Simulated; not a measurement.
# The lithium atom (doublet): density functionals in 6-31++G**, part 2 of 2

Gaussian basis; 6-31++G**, all electrons in the functionals, frozen cores in the correlation of double hybrids and RPA. Earlier steps stand in the parts before.

## (15) wB97M-V (unrestricted)

The input, in.yaml:

```yaml
crystal:
  periodic: [false, false, false]
  atoms:
    - {symbol: Li, position_ang: [0.000000, 0.000000, 0.000000]}
basis:
  gaussian: {orbitals: "6-31++G**"}
magnetization: {spin_polarized: true, initial_magnetization: 1}
hamiltonian: {xc: {name: wB97M-V}}
output: {orbitals: {seedname: orbitals}}
```

Run with:

```sh
$ dft run in.yaml --threads 1 --pin off --events-out ev --progress --plain --max-ram 2393MiB
```

What it wrote:

```text
Functional definition: wB97M-V
  name "wB97M-V"
  cite "Mardirossian & Head-Gordon, J. Chem. Phys. 144, 214110 (2016) doi:10.1063/1.4952647"
  cite "Becke, J. Chem. Phys. 107, 8554 (1997) doi:10.1063/1.475007"
  cite "Vydrov & Van Voorhis, J. Chem. Phys. 133, 244103 (2010) doi:10.1063/1.3521275"
  # Of w^i u^j: cxij and so on, Table III.
  parameter omega = 0.3/bohr
  parameter cx = 0.15
  parameter cx01 = 1.007
  parameter cx10 = 0.259
  parameter css00 = 0.443
  parameter css04 = -1.437
  parameter css10 = -4.535
  parameter css20 = -3.390
  parameter css43 = 4.278
  parameter cos00 = 1.000
  parameter cos10 = 1.358
  parameter cos20 = 2.924
  parameter cos21 = -8.812
  parameter cos60 = -1.390
  parameter cos61 = 9.142
  parameter b = 6.0
  parameter c = 0.01
  gx(w, u) = 1 - cx + cx01*u + cx10*w
  gss(w, u) = css00 + css04*u^4 + css10*w + css20*w^2 + css43*w^4*u^3
  gos(w, u) = cos00 + cos10*w + (cos20 + cos21*u)*w^2 + (cos60 + cos61*u)*w^6
  exchange = spin_sum(e_x_unif_sr(omega)*gx(b97_w, b97_u_x)) + cx*exact_x_sr(omega) + exact_x_lr(omega)
  correlation = spin_sum(e_c_pw_mod_same_spin*gss(b97_w, b97_u_same))
      + integral(e_c_pw_mod_opposite_spin*gos(b97_w_opposite, b97_u_opposite)) + vv10(b, c)
124 factors; their error is unknown
54 factors; integrals over basis functions are off by at most 1.6e-4 eV
mean field evaluation 1: about -203.2871 eV, gradient 1.8e0 eV
mean field evaluation 2: about -203.3101 eV, gradient 7.0e-1 eV
mean field evaluation 4: about -203.3102 eV, gradient 7.0e-1 eV
mean field evaluation 8: about -203.3043 eV, gradient 1.8e-2 eV
mean field -203.30429651 eV, -7.4712950922 hartree, gradient 6.5e-5 eV, S^2 0.750056; 0 other end points of the search recorded, 0 dependent functions left out
reference -203.30429730 eV, -7.4712951212 hartree; 2, 1 occupied and 17, 18 virtual orbitals, 124 factors
Total energy: -203.30429730 eV, -7.4712951212 hartree
```

Run time: 1.2 s. Hardware: 1 thread of Arm Neoverse V2, shared host.

From the report: ⟨S²⟩ of the determinant 0.750 (pure doublet: 0.75).

## (16) HSE06 (unrestricted)

in.yaml: that of step 15 with these lines changed.

```diff
@@ -7,3 +7,2 @@
 magnetization: {spin_polarized: true, initial_magnetization: 1}
-hamiltonian: {xc: {name: wB97M-V}}
-output: {orbitals: {seedname: orbitals}}
+hamiltonian: {xc: {name: HSE06}}
```

Same command.

What it wrote:

```text
Functional definition: HSE06
  name "HSE06"
  cite "Heyd, Scuseria & Ernzerhof, J. Chem. Phys. 118, 8207 (2003) doi:10.1063/1.1564060"
  cite "Krukau, Vydrov, Izmaylov & Scuseria, J. Chem. Phys. 125, 224106 (2006) doi:10.1063/1.2404663"
  cite "Heyd & Scuseria, J. Chem. Phys. 120, 7274 (2004) doi:10.1063/1.1668634"
  cite "Ernzerhof & Perdew, J. Chem. Phys. 109, 3313 (1998) doi:10.1063/1.476928"
  cite "Perdew, Burke & Ernzerhof, Phys. Rev. Lett. 77, 3865 (1996) doi:10.1103/PhysRevLett.77.3865"
  parent pbe
  parameter a = 0.25
  parameter omega = 0.11/bohr
  # The whole range is PBE's own exchange, as in plane waves. The composition of these papers is wPBEh.
  exchange = pbe_x - a*pbe_x_sr(omega) + a*exact_x_sr(omega)
  correlation = pbe_c
124 factors; their error is unknown
23 factors; integrals over basis functions are off by at most 3.7e-5 eV
mean field evaluation 1: about -203.1278 eV, gradient 3.7e-1 eV
mean field evaluation 2: about -203.1296 eV, gradient 5.9e-2 eV
mean field evaluation 4: about -203.1203 eV, gradient 1.8e-3 eV
mean field evaluation 8: about -203.1203 eV, gradient 3.6e-5 eV
mean field -203.12025582 eV, -7.4645317214 hartree, gradient 3.6e-5 eV, S^2 0.750000; 0 other end points of the search recorded, 0 dependent functions left out
reference -203.12032439 eV, -7.4645342414 hartree; 2, 1 occupied and 17, 18 virtual orbitals, 124 factors
Total energy: -203.12032439 eV, -7.4645342414 hartree
```

Run time: 0.36 s. Hardware: 1 thread of Arm Neoverse V2, shared host.

From the report: ⟨S²⟩ of the determinant 0.750 (pure doublet: 0.75).

## (17) B2PLYP (unrestricted)

in.yaml: that of step 16 with these lines changed.

```diff
@@ -7,2 +7,3 @@
 magnetization: {spin_polarized: true, initial_magnetization: 1}
-hamiltonian: {xc: {name: HSE06}}
+hamiltonian: {xc: {name: B2PLYP}}
+correlation: {electrons: outside_noble_gas}
```

Launched as before.

What it wrote:

```text
Functional definition: B2PLYP
  name "B2PLYP"
  cite "Grimme, J. Chem. Phys. 124, 034108 (2006) doi:10.1063/1.2148954"
  cite "Becke, Phys. Rev. A 38, 3098 (1988) doi:10.1103/PhysRevA.38.3098"
  cite "Lee, Yang & Parr, Phys. Rev. B 37, 785 (1988) doi:10.1103/PhysRevB.37.785"
  parameter a = 0.53
  parameter c = 0.27
  exchange = (1 - a)*b88_x + a*exact_x
  correlation = (1 - c)*lyp_c + c*(mp2_os + mp2_ss)
89 factors; integrals over basis functions are off by at most 1.7e-4 eV
mean field evaluation 1: about -203.2072 eV, gradient 4.9e-1 eV
mean field evaluation 2: about -203.2070 eV, gradient 4.9e-1 eV
mean field evaluation 4: about -203.2203 eV, gradient 3.2e-3 eV
mean field evaluation 8: about -203.2203 eV, gradient 1.5e-5 eV
mean field -203.22032196 eV, -7.4682090844 hartree, gradient 2.8e-6 eV, S^2 0.750005; 0 other end points of the search recorded, 0 dependent functions left out
1 core orbitals not correlated: weight in the atoms' cores, before any rotation towards them, 1.000 or more for the frozen orbitals, at most 0.000 for the correlated occupied ones
reference -203.22046131 eV, -7.4682142053 hartree; 1, 0 occupied and 17, 18 virtual orbitals, 89 factors
second order 0.00000000 eV of doubles, -0.00000000 eV of singles
Total energy: -203.22046131 eV, -7.4682142053 hartree
```

It took 0.27 s on 1 thread of Arm Neoverse V2, shared host.

From the report: ⟨S²⟩ of the determinant 0.750 (pure doublet: 0.75).

## (18) PBE-QIDH (unrestricted)

in.yaml: that of step 17 with these lines changed.

```diff
@@ -7,3 +7,3 @@
 magnetization: {spin_polarized: true, initial_magnetization: 1}
-hamiltonian: {xc: {name: B2PLYP}}
+hamiltonian: {xc: {name: PBE-QIDH}}
 correlation: {electrons: outside_noble_gas}
```

Launched as before.

What it wrote:

```text
Functional definition: PBE-QIDH
  name "PBE-QIDH"
  cite "Brémond, Sancho-García, Pérez-Jiménez & Adamo, J. Chem. Phys. 141, 031101 (2014) doi:10.1063/1.4890314"
  cite "Perdew, Burke & Ernzerhof, Phys. Rev. Lett. 77, 3865 (1996) doi:10.1103/PhysRevLett.77.3865"
  parameter a = 3^(-1/3)
  parameter c = 1/3
  exchange = (1 - a)*pbe_x + a*exact_x
  correlation = (1 - c)*pbe_c + c*(mp2_os + mp2_ss)
89 factors; integrals over basis functions are off by at most 1.7e-4 eV
mean field evaluation 1: about -202.9401 eV, gradient 6.1e-1 eV
mean field evaluation 2: about -202.9401 eV, gradient 6.1e-1 eV
mean field evaluation 4: about -202.9614 eV, gradient 6.5e-3 eV
mean field evaluation 8: about -202.9613 eV, gradient 4.9e-5 eV
mean field -202.96129310 eV, -7.4586899494 hartree, gradient 2.8e-6 eV, S^2 0.750002; 0 other end points of the search recorded, 0 dependent functions left out
1 core orbitals not correlated: weight in the atoms' cores, before any rotation towards them, 1.000 or more for the frozen orbitals, at most 0.000 for the correlated occupied ones
reference -202.96131483 eV, -7.4586907478 hartree; 1, 0 occupied and 17, 18 virtual orbitals, 89 factors
second order 0.00000000 eV of doubles, -0.00000000 eV of singles
Total energy: -202.96131483 eV, -7.4586907478 hartree
```

It took 0.27 s on 1 thread of Arm Neoverse V2, shared host.

From the report: ⟨S²⟩ of the determinant 0.750 (pure doublet: 0.75).

## (19) RPA-PBE

The input, in.yaml:

```yaml
crystal:
  periodic: [false, false, false]
  atoms:
    - {symbol: Li, position_ang: [0.000000, 0.000000, 0.000000]}
basis:
  gaussian: {orbitals: "6-31++G**"}
magnetization: {spin_polarized: true, initial_magnetization: 1}
hamiltonian: {xc: {name: PBE}}
correlation: {method: rpa, electrons: outside_noble_gas}
```

Launched as before.

What it wrote:

```text
Functional definition: PBE
  name "PBE"
  cite "Perdew, Burke & Ernzerhof, Phys. Rev. Lett. 77, 3865 (1996) doi:10.1103/PhysRevLett.77.3865"
  parent pbe
  parameter kappa = 0.804
  parameter beta = 0.06672455060314922
  exchange = pbe_x(kappa = kappa, mu = beta*pi^2/3)
  correlation = pbe_c(beta = beta)
89 factors; integrals over basis functions are off by at most 1.7e-4 eV
mean field evaluation 1: about -203.0017 eV, gradient 3.8e-1 eV
mean field evaluation 2: about -203.0012 eV, gradient 3.9e-1 eV
mean field evaluation 4: about -203.0025 eV, gradient 2.6e-3 eV
mean field evaluation 8: about -203.0025 eV, gradient 1.3e-5 eV
mean field -203.00249474 eV, -7.4602040818 hartree, gradient 4.8e-7 eV, S^2 0.750000; 0 other end points of the search recorded, 0 dependent functions left out
1 core orbitals not correlated: weight in the atoms' cores, before any rotation towards them, 1.000 or more for the frozen orbitals, at most 0.000 for the correlated occupied ones
reference -202.19602916 eV, -7.4305670183 hartree; 1, 0 occupied and 17, 18 virtual orbitals, 89 factors
Total energy: -202.70994659 eV, -7.4494531355 hartree
```

Wall time 0.3 s (1 thread of Arm Neoverse V2, shared host).

From the report: ⟨S²⟩ of the determinant 0.750 (pure doublet: 0.75).

## (20) Side by side

| functional | energy (eV) | ⟨S²⟩ | time |
| --- | --- | --- | --- |
| SPW92 | -199.7472 | 0.750 | 0.12 s |
| PBE | -203.0026 | 0.750 | 0.27 s |
| BLYP | -203.5526 | 0.750 | 0.27 s |
| revPBE | -203.6789 | 0.750 | 0.27 s |
| r2SCAN | -203.4927 | 0.750 | 0.6 s |
| B97M-V | -204.2762 | 0.750 | 0.96 s |
| PBE0 | -203.1525 | 0.750 | 0.27 s |
| B3LYP | -203.8460 | 0.750 | 0.27 s |
| r2SCANh | -203.4896 | 0.750 | 0.6 s |
| r2SCAN0 | -203.4853 | 0.750 | 0.66 s |
| BHLYP | -203.6114 | 0.750 | 0.21 s |
| CAM-B3LYP | -203.2584 | 0.750 | 0.36 s |
| wB97X-V | -203.4760 | 0.750 | 1 s |
| wB97M-V | -203.3043 | 0.750 | 1.2 s |
| HSE06 | -203.1203 | 0.750 | 0.36 s |
| B2PLYP | -203.2205 | 0.750 | 0.27 s |
| PBE-QIDH | -202.9613 | 0.750 | 0.27 s |
| RPA-PBE | -202.7099 | 0.750 | 0.3 s |

Orbital levels of the runs that wrote orbitals: PBE HOMO -3.22, LUMO -1.25 eV; PBE0 HOMO -3.82, LUMO -0.75 eV; wB97M-V HOMO -4.80, LUMO 0.03 eV.

## (21) Results

This closing draws on all 2 parts.

```
                quantity                        value
spread of total energies                       4.5 eV
       quickest, slowest  SPW92 0.12 s, wB97M-V 1.2 s
```

Total energies of different functionals can't be ranked; only differences within one functional count. These atomic energies are the zero for atomisation energies at the same level.
